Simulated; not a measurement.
System: MgSiN2 (Pna2₁, No. 33). Method: PBE (PAW).

Run with plane-wave cutoff 500 eV, 8×6×8 k mesh (along the axes of the cell as run), Fermi–Dirac smearing 0.05 eV, scalar-relativistic PAW data made under PBE.

Cell (relaxed at this level):

```cif
data_Mg4N8Si4
_chemical_formula_sum 'Mg4 Si4 N8'
_space_group_name_H-M_alt 'Pna21'
_space_group_IT_number 33
_space_group_name_Hall 'P 2c -2n'
_cell_length_a 5.31200
_cell_length_b 6.50040
_cell_length_c 5.03002
_cell_angle_alpha 90.000
_cell_angle_beta 90.000
_cell_angle_gamma 90.000
loop_
_atom_site_label
_atom_site_type_symbol
_atom_site_symmetry_multiplicity
_atom_site_Wyckoff_symbol
_atom_site_fract_x
_atom_site_fract_y
_atom_site_fract_z
_atom_site_occupancy
Mg1 Mg 4 a 0.41515 0.12279 0.48843 1
Si1 Si 4 a 0.06989 0.12544 0.00007 1
N1 N 4 a 0.10960 0.65558 0.41066 1
N2 N 4 a 0.04825 0.09538 0.34686 1
```

Problem. Predict the band gap.

Solution. 
band gap: 3.97 eV (on the SCF k mesh)

Measured, for comparison: band gap 5.6 ± 0.2 eV (room temperature, no zero-point or thermal correction, soft X-ray absorption and emission; as tabulated in Fang (2021), arXiv:2108.07545). Computed (rounded) less measured: band gap -1.63 eV.

Computed values are for the static lattice.

Computing time: around 16 core-minutes (rough).
